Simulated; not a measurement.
**AlF (quintet): correlated methods under varied settings**

Aim: run AlF (quintet) at one geometry under a spread of methods and options, and see what each costs and gives.

Computed with an electronic-structure code, Gaussian basis. Level: the settings change from run to run.

24 further runs of the same task are left out: 9 for a known fault of the program, 5 that didn't finish, 10 set aside as unsound or not needed.

**1. The system**

The geometry is a PBE0/def2-TZVPD stationary point (not a proven minimum) of the parent state, kept for this charge and spin.

2 atoms, charge 0, spin multiplicity 5.

Atoms are counted from 1 here; the program's logs count them from 0.

Bond lengths: Al1–F2 1.719 Å.

**2. CCSD(T) on ROHF/cc-pVTZ**

in.yaml

```yaml
crystal:
  periodic: [false, false, false]
  atoms:
    - {symbol: Al, position_ang: [0.000000, 0.000000, 0.000000]}
    - {symbol: F, position_ang: [0.000000, 0.000000, 1.719000]}
basis:
  gaussian: {orbitals: cc-pVTZ}
magnetization: {spin_polarized: false, initial_magnetization: 4}
correlation: {method: ccsd_t, electrons: outside_noble_gas}
```

On the command line:

```console
$ dft run in.yaml --threads 1 --pin off --events-out ev --progress --plain --max-ram 2393MiB
```

What it wrote (excerpt; [...] marks lines left out):

```text
Functional definition: HF
  name "HF"
  cite "Fock, Z. Phys. 61, 126 (1930) doi:10.1007/BF01340294"
  parent pbe
[...]
406 factors; integrals over basis functions are off by at most 1.2e-3 eV
[...]
mean field -9283.13049205 eV, -341.1487532509 hartree, gradient 2.4e-6 eV, S^2 6.000000; 9 other end points of the search recorded, 0 dependent functions left out
[...]
determinant -9283.13049205 eV, -341.1487532509 hartree, with singles and doubles -9289.54148251 eV, -341.3843528049 hartree
determinant -9281.84160592 eV, -341.1013875593 hartree, with singles and doubles -9288.25985017 eV, -341.3372536850 hartree
determinant -9281.21949805 eV, -341.0785255167 hartree, with singles and doubles -9287.73112021 eV, -341.3178232173 hartree
determinant -9281.02026559 eV, -341.0712038589 hartree, with singles and doubles -9287.54355858 eV, -341.3109304545 hartree
determinant -9279.79202183 eV, -341.0260667334 hartree, with singles and doubles -9286.31866521 eV, -341.2659164536 hartree
6 core orbitals not correlated: weight in the atoms' cores, before any rotation towards them, 1.000 or more for the frozen orbitals, at most 0.000 for the correlated occupied ones
reference -9283.13049205 eV, -341.1487532509 hartree; 7, 3 occupied and 51, 55 virtual orbitals, 406 factors
second order -5.88402973 eV of doubles, -0.09986342 eV of singles
cycle   1  -6.41925801 eV  change   -8.6e-1 eV  update   1.5e-2
[...]
cycle  10  -6.43936266 eV  change   -1.1e-6 eV  update   6.8e-6
perturbative correction -0.12590918 eV, -0.0046270770 hartree
Total energy: -9289.69576389 eV, -341.3900225410 hartree
```

Wall time 3.5 s (1 thread of Arm Neoverse V2, shared host).

From the report: correlation -6.5653 eV; T1 0.011; largest double amplitude 0.08.

**3. CCSD/6-31++G****

in.yaml

```yaml
crystal:
  periodic: [false, false, false]
  atoms:
    - {symbol: Al, position_ang: [0.000000, 0.000000, 0.000000]}
    - {symbol: F, position_ang: [0.000000, 0.000000, 1.719000]}
basis:
  gaussian: {orbitals: "6-31++G**", fitting: {mean_field: def2-universal-jkfit}}
magnetization: {spin_polarized: true, initial_magnetization: 4}
hamiltonian: {xc: {name: B3LYP}}
correlation: {method: ccsd, electrons: all, diis_vectors: 2}
accuracy: high
scf: {lower_state_search: full}
```

The command is unchanged.

What it wrote (excerpt; [...] marks lines left out):

```text
Functional definition: B3LYP
  name "B3LYP"
  cite "Stephens, Devlin, Chabalowski & Frisch, J. Phys. Chem. 98, 11623 (1994) doi:10.1021/j100096a001"
  cite "Becke, Phys. Rev. A 38, 3098 (1988) doi:10.1103/PhysRevA.38.3098"
  cite "Lee, Yang & Parr, Phys. Rev. B 37, 785 (1988) doi:10.1103/PhysRevB.37.785"
  cite "Vosko, Wilk & Nusair, Can. J. Phys. 58, 1200 (1980) doi:10.1139/p80-159"
[...]
205 factors; integrals over basis functions are off by at most 3.9e-2 eV
[...]
mean field -9304.19864532 eV, -341.9229936030 hartree, gradient 8.8e-9 eV, S^2 6.001560; 6 other end points of the search recorded, 0 dependent functions left out
reference -9281.46876702 eV, -341.0876859825 hartree; 13, 9 occupied and 29, 33 virtual orbitals, 205 factors
second order -4.18008894 eV of doubles, -0.21800999 eV of singles
cycle   1  -4.55485101 eV  change   -1.6e-1 eV  update   4.3e-2
[...]
cycle  40  -4.68090242 eV  change  -6.5e-10 eV  update   1.7e-9
Total energy: -9286.14966944 eV, -341.2597059737 hartree
```

Run time: 6 s. Hardware: 1 thread of Arm Neoverse V2, shared host.

From the report: ⟨S²⟩ of the determinant 6.002 (pure quintet: 6.00); correlation -4.6809 eV; T1 0.010; largest double amplitude 0.04. The orbitals are Kohn-Sham ones, so correlation energy and T1 don't compare with those on Hartree-Fock orbitals.

**4. BCCD(T) on UHF/def2-SVP**

in.yaml

```yaml
crystal:
  periodic: [false, false, false]
  atoms:
    - {symbol: Al, position_ang: [0.000000, 0.000000, 0.000000]}
    - {symbol: F, position_ang: [0.000000, 0.000000, 1.719000]}
basis:
  gaussian: {orbitals: def2-SVP}
magnetization: {spin_polarized: true, initial_magnetization: 4}
correlation: {method: bccd_t, electrons: outside_noble_gas}
output: {forces: true}
```

Same command.

What it wrote (excerpt; [...] marks lines left out):

```text
Functional definition: HF
  name "HF"
  cite "Fock, Z. Phys. 61, 126 (1930) doi:10.1007/BF01340294"
  parent pbe
[...]
286 factors; integrals over basis functions are off by at most 7.4e-4 eV
[...]
mean field -9277.51086374 eV, -340.9422357196 hartree, gradient 3.2e-6 eV, S^2 6.003261; 10 other end points of the search recorded, 0 dependent functions left out
determinant -9277.51086374 eV, -340.9422357196 hartree, with singles and doubles -9282.00474528 eV, -341.1073828203 hartree
determinant -9276.23063221 eV, -340.8951880789 hartree, with singles and doubles -9280.71712660 eV, -341.0600637067 hartree
determinant -9275.38956446 eV, -340.8642794090 hartree, with singles and doubles -9279.95998063 eV, -341.0322391055 hartree
determinant -9275.21053039 eV, -340.8577000284 hartree, with singles and doubles -9279.78451650 eV, -341.0257909176 hartree
6 core orbitals not correlated: weight in the atoms' cores, before any rotation towards them, 1.000 or more for the frozen orbitals, at most 0.000 for the correlated occupied ones
reference -9277.51086374 eV, -340.9422357196 hartree; 7, 3 occupied and 19, 23 virtual orbitals, 286 factors
second order -4.08849380 eV of doubles, -0.00000000 eV of singles
cycle   1  -4.48986426 eV  change    4.0e-3 eV  update   3.2e-3
[...]
cycle  11  -4.48872508 eV  change   -1.5e-7 eV  update   3.5e-7
perturbative correction -0.05039878 eV, -0.0018521210 hartree
[...]
Total energy: -9282.04998760 eV, -341.1090454447 hartree
Atom 0 at     0.000000     0.000000     0.000000 Å, force    -0.000000    -0.000000    -6.300061 eV/Å
Atom 1 at     0.000000     0.000000     1.719000 Å, force    -0.000000     0.000000     6.300061 eV/Å
Dipole moment:     0.000000     0.000000     0.491323 e Å
```

Run time: 1.7 s. Hardware: 1 thread of Arm Neoverse V2, shared host.

From the report: ⟨S²⟩ of the determinant 6.003 (pure quintet: 6.00); correlation -4.5391 eV; largest double amplitude 0.05.

**5. MP2 on UHF/def2-SVPD**

in.yaml

```yaml
crystal:
  periodic: [false, false, false]
  atoms:
    - {symbol: Al, position_ang: [0.000000, 0.000000, 0.000000]}
    - {symbol: F, position_ang: [0.000000, 0.000000, 1.719000]}
basis:
  gaussian: {orbitals: def2-SVPD}
magnetization: {spin_polarized: true, initial_magnetization: 4}
hamiltonian: {pseudopotentials: {relativity: scalar}}
correlation: {method: mp2, electrons: outside_noble_gas}
```

Same command.

What it wrote (excerpt; [...] marks lines left out):

```text
Functional definition: HF
  name "HF"
  cite "Fock, Z. Phys. 61, 126 (1930) doi:10.1007/BF01340294"
  parent pbe
[...]
433 factors; integrals over basis functions are off by at most 1.0e-3 eV
[...]
mean field -9290.68856387 eV, -341.4265072672 hartree, gradient 2.0e-6 eV, S^2 6.003833; 6 other end points of the search recorded, 0 dependent functions left out
6 core orbitals not correlated: weight in the atoms' cores, before any rotation towards them, 1.000 or more for the frozen orbitals, at most 0.000 for the correlated occupied ones
reference -9290.68856387 eV, -341.4265072672 hartree; 7, 3 occupied and 34, 38 virtual orbitals, 433 factors
second order -4.27282851 eV of doubles, -0.00000000 eV of singles
Total energy: -9294.96139237 eV, -341.5835308186 hartree
Relativity: scalar
```

It took 0.45 s on 1 thread of Arm Neoverse V2, shared host.

From the report: ⟨S²⟩ of the determinant 6.004 (pure quintet: 6.00).

**6. NEVPT2(4,8)/6-31G**

in.yaml

```yaml
crystal:
  periodic: [false, false, false]
  atoms:
    - {symbol: Al, position_ang: [0.000000, 0.000000, 0.000000]}
    - {symbol: F, position_ang: [0.000000, 0.000000, 1.719000]}
basis:
  gaussian: {orbitals: 6-31G}
magnetization: {spin_polarized: false, initial_magnetization: 4}
correlation: {method: sc_nevpt2, electrons: outside_noble_gas, active_space: {window: {electrons: 4, orbitals: 8}, states: [{multiplicity: 5, weights: [0.5, 0.5]}]}}
```

Launched as before.

What it wrote (excerpt; [...] marks lines left out):

```text
Functional definition: HF
  name "HF"
  cite "Fock, Z. Phys. 61, 126 (1930) doi:10.1007/BF01340294"
  parent pbe
[...]
397 factors; integrals over basis functions are off by at most 7.4e-8 eV
[...]
mean field -9281.05984422 eV, -341.0726583467 hartree, gradient 2.5e-6 eV, S^2 6.000000; 6 other end points of the search recorded, 0 dependent functions left out
reference -9281.05984422 eV, -341.0726583467 hartree; 13, 9 occupied and 9, 13 virtual orbitals, 397 factors
state -9281.07106886 eV, -341.0730708448 hartree
state -9278.90876405 eV, -340.9936076087 hartree
state -9281.07106886 eV, -341.0730708448 hartree; corrected -9283.34219547 eV, -341.1565332082 hartree
state -9278.90876405 eV, -340.9936076087 hartree; corrected -9281.17881468 eV, -341.0770304305 hartree
Total energy: -9282.26050507 eV, -341.1167818194 hartree
```

Wall time 1.1 s (1 thread of Arm Neoverse V2, shared host).

From the report: 16 determinants; active occupations (of the averaged states) 1.00, 1.00, 1.00, 0.50, 0.50, 0.00, 0.00, 0.00.

**7. CASSCF(4,5)/def2-SVPD**

in.yaml

```yaml
crystal:
  periodic: [false, false, false]
  atoms:
    - {symbol: Al, position_ang: [0.000000, 0.000000, 0.000000]}
    - {symbol: F, position_ang: [0.000000, 0.000000, 1.719000]}
basis:
  gaussian: {orbitals: def2-SVPD}
magnetization: {spin_polarized: false, initial_magnetization: 4}
hamiltonian: {pseudopotentials: {relativity: none}}
correlation: {active_space: {window: {electrons: 4, orbitals: 5}, states: [{multiplicity: 5, weights: [1, 0.5, 1]}], root: 0}}
accuracy: high
```

Launched as before.

What it wrote:

```text
Functional definition: HF
  name "HF"
  cite "Fock, Z. Phys. 61, 126 (1930) doi:10.1007/BF01340294"
  parent pbe
  exchange = exact_x
  correlation = 0
782 factors; integrals over basis functions are off by at most 3.8e-9 eV
mean field evaluation 1: about -9275.8530 eV, gradient 1.8e1 eV
mean field evaluation 2: about -9275.8850 eV, gradient 1.8e1 eV
mean field evaluation 4: about -9277.5406 eV, gradient 1.2e0 eV
mean field evaluation 8: about -9277.5606 eV, gradient 2.1e-1 eV
mean field evaluation 16: about -9277.5608 eV, gradient 3.9e-8 eV
mean field evaluation 32: about -9277.5585 eV, gradient 4.6e-1 eV
mean field -9277.56083360 eV, -340.9440720782 hartree, gradient 3.9e-8 eV, S^2 6.000000; 6 other end points of the search recorded, 0 dependent functions left out
reference -9277.56083360 eV, -340.9440720782 hartree; 13, 9 occupied and 34, 38 virtual orbitals, 782 factors
state -9277.52407727 eV, -340.9427213081 hartree
state -9275.50908315 eV, -340.8686716400 hartree
state -9275.36195435 eV, -340.8632647563 hartree
Total energy: -9277.52407727 eV, -340.9427213081 hartree
```

Run time: 1.4 s. Hardware: 1 thread of Arm Neoverse V2, shared host.

From the report: 5 determinants; active occupations (of the averaged states) 1.00, 1.00, 0.80, 0.60, 0.60.

**8. CCSD on ROHF/cc-pVTZ-DK**

in.yaml

```yaml
crystal:
  periodic: [false, false, false]
  atoms:
    - {symbol: Al, position_ang: [0.000000, 0.000000, 0.000000]}
    - {symbol: F, position_ang: [0.000000, 0.000000, 1.719000]}
basis:
  gaussian: {orbitals: cc-pVTZ-DK}
magnetization: {spin_polarized: false, initial_magnetization: 4}
correlation: {method: ccsd, electrons: valence}
scf: {lower_state_search: full}
output: {forces: true}
```

Same command.

What it wrote (excerpt; [...] marks lines left out):

```text
Functional definition: HF
  name "HF"
  cite "Fock, Z. Phys. 61, 126 (1930) doi:10.1007/BF01340294"
  parent pbe
[...]
406 factors; integrals over basis functions are off by at most 1.2e-3 eV
[...]
mean field -9297.31622456 eV, -341.6700693052 hartree, gradient 2.3e-6 eV, S^2 6.000000; 14 other end points of the search recorded, 0 dependent functions left out
[...]
determinant -9297.31622456 eV, -341.6700693052 hartree, with singles and doubles -9303.73214865 eV, -341.9058501668 hartree
determinant -9296.02509775 eV, -341.6226212701 hartree, with singles and doubles -9302.44786874 eV, -341.8586537506 hartree
determinant -9295.40939540 eV, -341.5999946260 hartree, with singles and doubles -9301.92646133 eV, -341.8394923818 hartree
determinant -9295.21027529 eV, -341.5926770972 hartree, with singles and doubles -9301.73891103 eV, -341.8326000352 hartree
determinant -9293.97970693 eV, -341.5474545441 hartree, with singles and doubles -9300.51122522 eV, -341.7874834138 hartree
6 core orbitals not correlated: weight in the atoms' cores, before any rotation towards them, 1.000 or more for the frozen orbitals, at most 0.000 for the correlated occupied ones
reference -9297.31622456 eV, -341.6700693052 hartree; 7, 3 occupied and 51, 55 virtual orbitals, 406 factors
second order -5.88945582 eV of doubles, -0.09981299 eV of singles
cycle   1  -6.42423355 eV  change   -8.6e-1 eV  update   1.5e-2
[...]
cycle  13  -6.44435978 eV  change    7.3e-8 eV  update   4.1e-7
[...]
Total energy: -9303.76058434 eV, -341.9068951591 hartree
Relativity: scalar
Atom 0 at     0.000000     0.000000     0.000000 Å, force    -0.000000     0.000000    -5.592398 eV/Å
Atom 1 at     0.000000     0.000000     1.719000 Å, force    -0.000000    -0.000000     5.592398 eV/Å
Dipole moment:     0.000000    -0.000000     0.510266 e Å
```

Run time: 7.5 s. Hardware: 1 thread of Arm Neoverse V2, shared host.

From the report: correlation -6.4444 eV; T1 0.011; largest double amplitude 0.08.

**9. MRCISD+Q(relaxed)(4,5)/def2-SVP**

in.yaml

```yaml
crystal:
  periodic: [false, false, false]
  atoms:
    - {symbol: Al, position_ang: [0.000000, 0.000000, 0.000000]}
    - {symbol: F, position_ang: [0.000000, 0.000000, 1.719000]}
basis:
  gaussian: {orbitals: def2-SVP}
magnetization: {spin_polarized: false, initial_magnetization: 4}
correlation: {method: fic_mrcisd_q_relaxed, electrons: valence, active_space: {window: {electrons: 4, orbitals: 5}}}
scf: {lower_state_search: full}
```

The command is unchanged.

What it wrote (excerpt; [...] marks lines left out):

```text
Functional definition: HF
  name "HF"
  cite "Fock, Z. Phys. 61, 126 (1930) doi:10.1007/BF01340294"
  parent pbe
[...]
286 factors; integrals over basis functions are off by at most 7.4e-4 eV
[...]
mean field -9277.39943637 eV, -340.9381408392 hartree, gradient 9.8e-6 eV, S^2 6.000000; 13 other end points of the search recorded, 0 dependent functions left out
reference -9277.39943637 eV, -340.9381408392 hartree; 13, 9 occupied and 19, 23 virtual orbitals, 286 factors
state -9277.39943637 eV, -340.9381408392 hartree
contracted CI cycle   1: correlation 0.00000000 eV, 0.0000000000 hartree, residual 2.54e1 eV
contracted CI cycle   2: correlation -4.38774952 eV, -0.1612468208 hartree, residual 2.42e0 eV
contracted CI cycle   3: correlation -4.46348878 eV, -0.1640301870 hartree, residual 6.69e-1 eV
contracted CI cycle   4: correlation -4.46898665 eV, -0.1642322301 hartree, residual 1.52e-1 eV
contracted CI cycle   5: correlation -4.46937035 eV, -0.1642463310 hartree, residual 5.56e-2 eV
contracted CI cycle   6: correlation -4.46943887 eV, -0.1642488491 hartree, residual 2.98e-2 eV
contracted CI cycle   7: correlation -4.46945694 eV, -0.1642495129 hartree, residual 1.17e-2 eV
contracted CI cycle   8: correlation -4.46945936 eV, -0.1642496020 hartree, residual 4.70e-3 eV
contracted CI cycle   9: correlation -4.46945972 eV, -0.1642496153 hartree, residual 1.56e-3 eV
state -9277.39943637 eV, -340.9381408392 hartree; corrected -9282.04839653 eV, -341.1089869741 hartree
WARN: 1 active orbitals are nearly empty or full. The corrections depend on them more than the energy does, and are more stable in an active space without them
Total energy: -9282.04839653 eV, -341.1089869741 hartree
```

It took 1.1 s on 1 thread of Arm Neoverse V2, shared host.

From the report: 2 determinants; active occupations 1.00, 1.00, 1.00, 1.00, 0.00. The report marks this result as in doubt.

**10. CCSD on UHF/cc-pVTZ**

in.yaml

```yaml
crystal:
  periodic: [false, false, false]
  atoms:
    - {symbol: Al, position_ang: [0.000000, 0.000000, 0.000000]}
    - {symbol: F, position_ang: [0.000000, 0.000000, 1.719000]}
basis:
  gaussian: {orbitals: cc-pVTZ}
magnetization: {spin_polarized: true, initial_magnetization: 4}
correlation: {method: ccsd, electrons: outside_noble_gas}
```

The command is unchanged.

What it wrote (excerpt; [...] marks lines left out):

```text
Functional definition: HF
  name "HF"
  cite "Fock, Z. Phys. 61, 126 (1930) doi:10.1007/BF01340294"
  parent pbe
[...]
406 factors; integrals over basis functions are off by at most 1.2e-3 eV
[...]
mean field -9283.26988509 eV, -341.1538758507 hartree, gradient 9.7e-6 eV, S^2 6.004132; 9 other end points of the search recorded, 0 dependent functions left out
determinant -9283.26988509 eV, -341.1538758507 hartree, with singles and doubles -9289.54498505 eV, -341.3844815208 hartree
determinant -9281.97785804 eV, -341.1063947322 hartree, with singles and doubles -9288.26319510 eV, -341.3373766089 hartree
determinant -9281.36343914 eV, -341.0838152543 hartree, with singles and doubles -9287.73285673 eV, -341.3178870332 hartree
determinant -9281.15971251 eV, -341.0763284386 hartree, with singles and doubles -9287.54630278 eV, -341.3110313022 hartree
determinant -9279.92744442 eV, -341.0310434216 hartree, with singles and doubles -9286.31907914 eV, -341.2659316652 hartree
6 core orbitals not correlated: weight in the atoms' cores, before any rotation towards them, 1.000 or more for the frozen orbitals, at most 0.000 for the correlated occupied ones
reference -9283.26988509 eV, -341.1538758507 hartree; 7, 3 occupied and 51, 55 virtual orbitals, 406 factors
second order -5.83697196 eV of doubles, -0.00000000 eV of singles
cycle   1  -6.28580926 eV  change   -8.5e-1 eV  update   1.4e-2
[...]
cycle  10  -6.30504422 eV  change   -1.5e-7 eV  update   6.2e-6
Total energy: -9289.57492931 eV, -341.3855819521 hartree
```

It took 3.1 s on 1 thread of Arm Neoverse V2, shared host.

From the report: ⟨S²⟩ of the determinant 6.004 (pure quintet: 6.00); correlation -6.3050 eV; T1 0.008; largest double amplitude 0.08.

**11. All runs side by side**

 † marks a result that the program doubts.

```csv
level,correlated,functions,energy (eV),time
CCSD(T) on ROHF/cc-pVTZ,outside noble gas,64,-9289.6958,3.5 s
CCSD/6-31++G** (on B3LYP orbitals),all,42,-9286.1497,6 s
BCCD(T) on UHF/def2-SVP,outside noble gas,32,-9282.0500,1.7 s
MP2 on UHF/def2-SVPD (relativity set),outside noble gas,47,-9294.9614,0.45 s
"NEVPT2(4,8)/6-31G (mean of several states)",outside noble gas,22,-9282.2605,1.1 s
"CASSCF(4,5)/def2-SVPD (lowest root of an average)",,47,-9277.5241,1.4 s
CCSD on ROHF/cc-pVTZ-DK,valence,64,-9303.7606,7.5 s
"MRCISD+Q(relaxed)(4,5)/def2-SVP †",valence,32,-9282.0484,1.1 s
CCSD on UHF/cc-pVTZ,outside noble gas,64,-9289.5749,3.1 s
```

**12. Summary of results**

| quantity | value |
| --- | --- |
| runs | 9 |
| quickest | MP2 on UHF/def2-SVPD (relativity set), 0.45 s |
| slowest | CCSD on ROHF/cc-pVTZ-DK, 7.5 s |

Total energies in different bases, with other cores or another treatment of relativity can't be set against each other. CCSD on ROHF/cc-pVTZ-DK took 17 times as long as MP2 on UHF/def2-SVPD (relativity set); the jobs differ in more than the method.
